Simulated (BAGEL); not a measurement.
**C5H9N (SMILES CC(C)(C)C#N): HF/3-21G (density fitting with cc-pvqz-jkfit)**

Aim: the energy change on altering one bond length of C5H9N at HF/3-21G (density fitting with cc-pvqz-jkfit), from 2 runs. 

The results are computed with BAGEL 1.2.2.

2 further runs of the same task are left out: 1 that didn't finish, 1 set aside as unsound or not needed.

**The experiment to reproduce.**

From NIST CCCBDB, for the gas: dipole moment 3.95 D.

How close the calculation comes is told below.

**1. The structure to begin with**

The species is C5H9N (15 atoms), meant as a singlet with charge 0. As SMILES, `CC(C)(C)C#N`. Geometry: relaxed at PBE0-D4/def2-TZVP.

Bond lengths: C1–C2 1.531 Å, C2–C3 1.531 Å, C2–C4 1.531 Å, C2–C5 1.466 Å, C5–N6 1.150 Å, C1–H7 1.093 Å, C1–H8 1.091 Å, C1–H9 1.091 Å, C3–H10 1.091 Å, C3–H11 1.093 Å, C3–H12 1.091 Å, C4–H13 1.091 Å, C4–H14 1.093 Å, C4–H15 1.091 Å. Some angles: C1–C2–C3 110.4°, C1–C2–C4 110.4°, C1–C2–C5 108.6°, C3–C2–C4 110.4°, C3–C2–C5 108.6°, C4–C2–C5 108.6°, C2–C5–N6 180.0°, C2–C1–H7 109.3°, C2–C1–H8 111.1°, C2–C1–H9 111.1°.

**2. A single-point energy at HF/3-21G (density fitting with cc-pvqz-jkfit)**

Input file job.json:

```json
{ "bagel" : [

{
  "title" : "molecule",
  "basis" : "3-21g",
  "df_basis" : "cc-pvqz-jkfit",
  "angstrom" : true,
  "geometry" : [
    { "atom" : "C", "xyz" : [   -0.570320,   -0.557460,    1.247450 ] },
    { "atom" : "C", "xyz" : [   -0.057950,    0.186120,    0.011010 ] },
    { "atom" : "C", "xyz" : [    1.472110,    0.153660,   -0.034410 ] },
    { "atom" : "C", "xyz" : [   -0.641880,   -0.431590,   -1.262420 ] },
    { "atom" : "C", "xyz" : [   -0.492870,    1.583980,    0.093630 ] },
    { "atom" : "N", "xyz" : [   -0.833980,    2.680430,    0.158520 ] },
    { "atom" : "H", "xyz" : [   -0.252250,   -1.601440,    1.197460 ] },
    { "atom" : "H", "xyz" : [   -1.659980,   -0.529960,    1.298830 ] },
    { "atom" : "H", "xyz" : [   -0.171850,   -0.117930,    2.163310 ] },
    { "atom" : "H", "xyz" : [    1.850770,    0.692510,   -0.904480 ] },
    { "atom" : "H", "xyz" : [    1.808650,   -0.883880,   -0.096200 ] },
    { "atom" : "H", "xyz" : [    1.901360,    0.603760,    0.862200 ] },
    { "atom" : "H", "xyz" : [   -0.295270,    0.098740,   -2.150890 ] },
    { "atom" : "H", "xyz" : [   -0.323950,   -1.474260,   -1.335440 ] },
    { "atom" : "H", "xyz" : [   -1.732620,   -0.402690,   -1.248560 ] }
  ]
},
{ "title" : "hf" },
{ "title" : "print", "file" : "orbitals.molden", "orbitals" : true }

]}
```

Started as:

```console
$ BAGEL_NUM_THREADS=1 BAGEL job.json > job.out
```

The log of the run:

```text
* using 1 threads per process

  ===============================================================
  ===============================================================

  *** Geometry ***

  { "atom" : "C", "xyz" : [     -1.077749,     -1.053447,      2.357339 ] },
  { "atom" : "C", "xyz" : [     -0.109510,      0.351716,      0.020806 ] },
  { "atom" : "C", "xyz" : [      2.781885,      0.290375,     -0.065025 ] },
  { "atom" : "C", "xyz" : [     -1.212977,     -0.815587,     -2.385628 ] },
  { "atom" : "C", "xyz" : [     -0.931389,      2.993288,      0.176935 ] },
  { "atom" : "N", "xyz" : [     -1.575994,      5.065279,      0.299559 ] },
  { "atom" : "H", "xyz" : [     -0.476683,     -3.026283,      2.262871 ] },
  { "atom" : "H", "xyz" : [     -3.136908,     -1.001479,      2.454433 ] },
  { "atom" : "H", "xyz" : [     -0.324749,     -0.222855,      4.088063 ] },
  { "atom" : "H", "xyz" : [      3.497448,      1.308654,     -1.709219 ] },
  { "atom" : "H", "xyz" : [      3.417853,     -1.670291,     -0.181792 ] },
  { "atom" : "H", "xyz" : [      3.593050,      1.140941,      1.629322 ] },
  { "atom" : "H", "xyz" : [     -0.557979,      0.186592,     -4.064593 ] },
  { "atom" : "H", "xyz" : [     -0.612177,     -2.785948,     -2.523616 ] },
  { "atom" : "H", "xyz" : [     -3.274177,     -0.760974,     -2.359436 ] },

  Number of auxiliary basis functions:     1095

  Since a DF basis is specified, we compute 2- and 3-index integrals:
    o Being stored without compression. Storage requirement is 0.045 GB

  Number of basis functions:       72
  Number of electrons      :       46

    * METHOD: MOLECULE                             3.71

  *** RHF ***

  === Nuclear Repulsion ===
   228.2176710565

      * DIIS with orbital gradients will be used.

  === RHF iteration (3-21g) ===
      0       -247.47676920          0.01997601           0.38
      1       -247.57679831          0.01496458           0.40
      2       -247.64995807          0.00278969           0.37
      3       -247.65388035          0.00071832           0.38
      4       -247.65415604          0.00013406           0.37
      5       -247.65417503          0.00003912           0.37
      6       -247.65417632          0.00001158           0.39
      7       -247.65417643          0.00000245           0.37
      8       -247.65417643          0.00000152           0.37
      9       -247.65417643          0.00000044           0.39
     10       -247.65417643          0.00000012           0.37
     11       -247.65417643          0.00000003           0.38
     12       -247.65417643          0.00000001           0.37
    * SCF iteration converged.

    * Permanent dipole moment:
           (   -0.473352,     1.521376,     0.089984) a.u.

    * METHOD: HF                                   5.71

    * METHOD: PRINT                                0.04

  ===============================================================
```

Wall time 10 s (1 thread of AMD EPYC, shared host); peak memory 0.21 GiB.

**3. The distorted shape**

Input file calc.json:

```json
{ "bagel": [

{
  "title": "molecule",
  "basis": "3-21g",
  "df_basis": "cc-pvqz-jkfit",
  "angstrom": "true",
  "geometry": [
    { "atom": "C", "xyz": [    0.738604,   -0.592141,    1.230818 ] },
    { "atom": "C", "xyz": [    1.250974,    0.151439,   -0.005622 ] },
    { "atom": "C", "xyz": [    2.781034,    0.118979,   -0.051042 ] },
    { "atom": "C", "xyz": [    0.667044,   -0.466271,   -1.279052 ] },
    { "atom": "C", "xyz": [    0.816054,    1.549299,    0.076998 ] },
    { "atom": "N", "xyz": [    0.474944,    2.645749,    0.141888 ] },
    { "atom": "H", "xyz": [    1.056674,   -1.636121,    1.180828 ] },
    { "atom": "H", "xyz": [   -0.351056,   -0.564641,    1.282198 ] },
    { "atom": "H", "xyz": [    1.137074,   -0.152611,    2.146678 ] },
    { "atom": "H", "xyz": [    3.159694,    0.657829,   -0.921112 ] },
    { "atom": "H", "xyz": [    3.117574,   -0.918561,   -0.112832 ] },
    { "atom": "H", "xyz": [    3.210284,    0.569079,    0.845568 ] },
    { "atom": "H", "xyz": [    1.013654,    0.064059,   -2.167522 ] },
    { "atom": "H", "xyz": [    0.984974,   -1.508941,   -1.352072 ] },
    { "atom": "H", "xyz": [   -1.732620,   -0.402690,   -1.248560 ] }
  ]
},
{ "title": "hf" },
{ "title": "print", "file": "orbitals.molden", "orbitals": "true" }

]}
```

Started as:

```console
$ BAGEL_NUM_THREADS=1 BAGEL calc.json > calc.out
```

The log of the run:

```text
* using 1 threads per process

  ===============================================================
  ===============================================================

  *** Geometry ***

  { "atom" : "C", "xyz" : [      1.395759,     -1.118984,      2.325909 ] },
  { "atom" : "C", "xyz" : [      2.363998,      0.286178,     -0.010624 ] },
  { "atom" : "C", "xyz" : [      5.255393,      0.224838,     -0.096455 ] },
  { "atom" : "C", "xyz" : [      1.260530,     -0.881124,     -2.417058 ] },
  { "atom" : "C", "xyz" : [      1.542119,      2.927751,      0.145505 ] },
  { "atom" : "N", "xyz" : [      0.897514,      4.999741,      0.268129 ] },
  { "atom" : "H", "xyz" : [      1.996824,     -3.091821,      2.231442 ] },
  { "atom" : "H", "xyz" : [     -0.663400,     -1.067017,      2.423003 ] },
  { "atom" : "H", "xyz" : [      2.148758,     -0.288393,      4.056633 ] },
  { "atom" : "H", "xyz" : [      5.970956,      1.243117,     -1.740649 ] },
  { "atom" : "H", "xyz" : [      5.891361,     -1.735829,     -0.213222 ] },
  { "atom" : "H", "xyz" : [      6.066558,      1.075403,      1.597892 ] },
  { "atom" : "H", "xyz" : [      1.915528,      0.121054,     -4.096023 ] },
  { "atom" : "H", "xyz" : [      1.861331,     -2.851485,     -2.555046 ] },
  { "atom" : "H", "xyz" : [     -3.274177,     -0.760974,     -2.359436 ] },

  Number of auxiliary basis functions:     1095

  Since a DF basis is specified, we compute 2- and 3-index integrals:
    o Being stored without compression. Storage requirement is 0.045 GB

  Number of basis functions:       72
  Number of electrons      :       46

    * METHOD: MOLECULE                             4.42

  *** RHF ***

  === Nuclear Repulsion ===
   224.8463412577

      * DIIS with orbital gradients will be used.

  === RHF iteration (3-21g) ===
      0       -247.24912724          0.01983530           0.58
      1       -247.36101632          0.01483795           0.57
      2       -247.43345482          0.00284372           0.69
      3       -247.43761857          0.00110382           0.66
      4       -247.43826687          0.00029546           0.59
      5       -247.43832498          0.00008536           0.38
      6       -247.43833180          0.00003285           0.45
      7       -247.43833286          0.00000924           0.41
      8       -247.43833292          0.00000562           0.39
      9       -247.43833293          0.00000277           0.42
     10       -247.43833294          0.00000165           0.39
     11       -247.43833294          0.00000078           0.37
     12       -247.43833294          0.00000030           0.40
     13       -247.43833294          0.00000013           0.39
     14       -247.43833294          0.00000005           0.37
     15       -247.43833294          0.00000003           0.37
     16       -247.43833294          0.00000001           0.37
     17       -247.43833294          0.00000001           0.40
    * SCF iteration converged.

    * Permanent dipole moment:
           (   -1.225417,     1.467740,    -0.010793) a.u.

    * METHOD: HF                                   9.14

    * METHOD: PRINT                                0.03

  ===============================================================
```

Wall time 14 s (1 thread of AMD EPYC, shared host); peak memory 0.21 GiB.

**4. What came out**

Level: HF/3-21G (density fitting with cc-pvqz-jkfit).

| quantity | value |
| --- | --- |
| first shape: total energy | -247.65418 Eh |
| first shape: dipole moment | 4.06 D |
| first shape: HOMO energy | -12.12 eV |
| first shape: LUMO energy | 6.06 eV |
| first shape: HOMO–LUMO gap | 18.18 eV |
| distorted shape: total energy | -247.43833 Eh |
| distorted shape: dipole moment | 4.86 D |
| distorted shape: HOMO energy | -9.01 eV |
| distorted shape: LUMO energy | 0.64 eV |
| distorted shape: HOMO–LUMO gap | 9.65 eV |
| energy change with the C4–H15 bond stretched from 1.091 to 2.401 Å | 5.873 eV |

What this shows: One bond (distorted shape) is far stretched, which a spin-restricted single reference describes badly; a broken-symmetry solution may lie lower. With the C4–H15 bond stretched from 1.091 to 2.401 Å the energy rises by 5.87 eV (135 kcal/mol). The first shape isn't relaxed at this level, so the change isn't measured from a minimum. A restricted reference can't describe the breaking bond well at this length. Experiment gives 3.95 D for the dipole moment (NIST CCCBDB), so the computed value is 0.11 D (2.7 %) too high.
